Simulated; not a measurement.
# The cluster Cu₂I (doublet): a spread of methods and bases

Aim: run the cluster Cu₂I (doublet) under a spread of inputs, and see what each costs and gives.

Computed with an electronic-structure code, Gaussian basis. Level: the settings change from run to run.

3 further runs of the same task are left out: 1 that didn't finish, 2 set aside as unsound or not needed.

### Step 1. The molecule

The geometry comes from an earlier relaxation with r2SCAN-D4 in a triple-zeta def2 set; it is a stationary point. I takes a core potential in def2 sets; no spin-orbit term is included.

3 atoms, charge 0, spin multiplicity 2.

Atoms are counted from 1 here; the program's logs count them from 0.

Bond lengths: Cu1–I3 2.548 Å, Cu2–I3 2.547 Å. Angles: Cu1–I3–Cu2 53.9°.

### Step 2. SPW92/def2-SVPD

This run has multiplicity 4.

The input, in.yaml:

```yaml
crystal:
  periodic: [false, false, false]
  atoms:
    - {symbol: Cu, position_ang: [-0.364084, 0.239648, -1.310235]}
    - {symbol: Cu, position_ang: [0.912351, 0.910845, 0.492643]}
    - {symbol: I, position_ang: [-0.548267, -1.150493, 0.817592]}
basis:
  gaussian: {orbitals: def2-SVPD}
magnetization: {spin_polarized: true, initial_magnetization: 3}
hamiltonian: {xc: {name: SPW92}}
scf: {omitted_lower_state_checks: [starts]}
```

On the command line:

```
dft run in.yaml --threads 4 --pin off --events-out ev --progress --plain --max-ram 3916MiB
```

Standard output:

```text
Functional definition: SPW92
  name "SPW92"
  cite "Dirac, Proc. Camb. Phil. Soc. 26, 376 (1930) doi:10.1017/S0305004100016108"
  cite "Slater, Phys. Rev. 81, 385 (1951) doi:10.1103/PhysRev.81.385"
  cite "Perdew & Wang, Phys. Rev. B 45, 13244 (1992) doi:10.1103/PhysRevB.45.13244"
  exchange = slater_x
  correlation = pw_c
these checks for a lower state are left out or cut short: starts
1181 factors; their error is unknown
mean field evaluation 1: about -97199.6865 eV, gradient 3.9e1 eV
mean field evaluation 2: about -95347.2166 eV, gradient 5.3e2 eV
mean field evaluation 4: about -97196.6869 eV, gradient 5.2e1 eV
mean field evaluation 8: about -97206.4072 eV, gradient 1.1e-1 eV
mean field evaluation 16: about -97206.6381 eV, gradient 3.0e-1 eV
mean field evaluation 32: about -97206.6373 eV, gradient 6.1e-6 eV
mean field -97206.63732577 eV, -3572.2780326967 hartree, gradient 6.0e-6 eV, S^2 3.751697; 0 other end points of the search recorded, 0 dependent functions left out
reference -97206.63736767 eV, -3572.2780342367 hartree; 43, 40 occupied and 60, 63 virtual orbitals, 1181 factors
Total energy: -97206.63736767 eV, -3572.2780342367 hartree
Checks for a lower state left out: starts
```

Run time: 3.6 s. Hardware: 4 threads of Arm Neoverse V2, shared host.

⟨S²⟩ 3.752.

### Step 3. wB97/def2-mTZVP

Options: restricted open-shell orbitals.

The input, in.yaml:

```yaml
crystal:
  periodic: [false, false, false]
  atoms:
    - {symbol: Cu, position_ang: [-0.364084, 0.239648, -1.310235]}
    - {symbol: Cu, position_ang: [0.912351, 0.910845, 0.492643]}
    - {symbol: I, position_ang: [-0.548267, -1.150493, 0.817592]}
basis:
  gaussian: {orbitals: def2-mTZVP}
magnetization: {spin_polarized: false, initial_magnetization: 1}
hamiltonian: {xc: {name: wB97}}
output: {forces: true}
```

Launched as before.

Standard output, shortened:

```text
Functional definition: wB97
  name "wB97"
  cite "Chai & Head-Gordon, J. Chem. Phys. 128, 084106 (2008) doi:10.1063/1.2834918"
  cite "Becke, J. Chem. Phys. 107, 8554 (1997) doi:10.1063/1.475007"
[...]
  # The coefficients of nought are those of the uniform gas.
[...]
      + integral(e_c_pw_opposite_spin*poly(b97_u_opposite, 1, cos1, cos2, cos3, cos4))
1071 factors; their error is unknown
283 factors; integrals over basis functions are off by at most 5.0e-4 eV
[...]
mean field -97389.85330260 eV, -3579.0110956570 hartree, gradient 4.4e-5 eV, S^2 0.750000; 4 other end points of the search recorded, 0 dependent functions left out
[...]
reference -97389.85330149 eV, -3579.0110956164 hartree; 42, 41 occupied and 60, 61 virtual orbitals, 1071 factors
Total energy: -97389.85330149 eV, -3579.0110956164 hartree
Atom 0 at    -0.364084     0.239648    -1.310235 Å, force    -0.072214     0.057177    -0.277683 eV/Å
Atom 1 at     0.912351     0.910845     0.492643 Å, force     0.195054     0.199336     0.096823 eV/Å
Atom 2 at    -0.548267    -1.150493     0.817592 Å, force    -0.122840    -0.256512     0.180861 eV/Å
Dipole moment:     0.190815     0.400109    -0.283994 e Å
```

It took 16 s on 4 threads of Arm Neoverse V2, shared host.

Largest force 0.337 eV/Å, dipole 2.53 D.

### Step 4. r2SCAN0/def2-TZVPD

Set apart from the defaults: restricted open-shell orbitals, atoms shaken by 0.15 Å, a point charge of 0.50 e beside it, D3(BJ) with three-body dispersion.

The input, in.yaml:

```yaml
crystal:
  periodic: [false, false, false]
  atoms:
    - {symbol: Cu, position_ang: [-0.461614, -0.174366, -1.413727]}
    - {symbol: Cu, position_ang: [0.708727, 0.925613, 0.572832]}
    - {symbol: I, position_ang: [-0.459545, -1.175785, 0.876953]}
basis:
  gaussian: {orbitals: def2-TZVPD, point_charges: [{charge: 0.50, position_ang: [3.733, 0.451, -0.126]}]}
magnetization: {spin_polarized: false, initial_magnetization: 1}
hamiltonian: {xc: {name: r2SCAN0}, dispersion: d3bjatm}
```

Same command.

Standard output, shortened:

```text
Functional definition: r2SCAN0
  name "r2SCAN0"
  cite "Bursch, Neugebauer, Ehlert & Grimme, J. Chem. Phys. 156, 134105 (2022) doi:10.1063/5.0086040"
  cite "Furness, Kaplan, Ning, Perdew & Sun, J. Phys. Chem. Lett. 11, 8208 (2020) doi:10.1021/acs.jpclett.0c02405"
  cite "Furness, Kaplan, Ning, Perdew & Sun, J. Phys. Chem. Lett. 11, 9248 (2020) doi:10.1021/acs.jpclett.0c03077"
  parent r2scan
[...]
1487 factors; integrals over basis functions are off by at most 4.5e-4 eV
[...]
mean field -97383.26159212 eV, -3578.7688547648 hartree, gradient 2.5e-5 eV, S^2 0.750000; 5 other end points of the search recorded, 0 dependent functions left out
reference -97383.26162057 eV, -3578.7688558104 hartree; 42, 41 occupied and 113, 114 virtual orbitals, 1487 factors
Total energy: -97383.29573308 eV, -3578.7701094222 hartree
```

Run time: 38 s. Hardware: 4 threads of Arm Neoverse V2, shared host; peak memory 0.74 GiB.

### Step 5. All runs side by side

```csv
level,charge,multiplicity,geometry,functions,energy (eV),time
SPW92/def2-SVPD,0,4,relaxed,103,-97206.637,3.6 s
wB97/def2-mTZVP,0,2,relaxed,102,-97389.853,16 s
r2SCAN0/def2-TZVPD,0,2,"shaken, point charge",155,-97383.296,38 s
```

### Step 6. What came out

| quantity | value |
| --- | --- |
| runs | 3 |
| quickest | SPW92/def2-SVPD, 3.6 s |
| slowest | r2SCAN0/def2-TZVPD, 38 s |

What this shows: The runs differ in state or geometry as well as level, so their energies can't be set against each other. r2SCAN0/def2-TZVPD took 11 times as long as SPW92/def2-SVPD. The jobs differ in tasks and options as well as level. At the r2SCAN-D4/def2-TZVP geometry and in the same state, runs without warnings or point charges leave forces up to 0.34 eV/Å (wB97/def2-mTZVP).
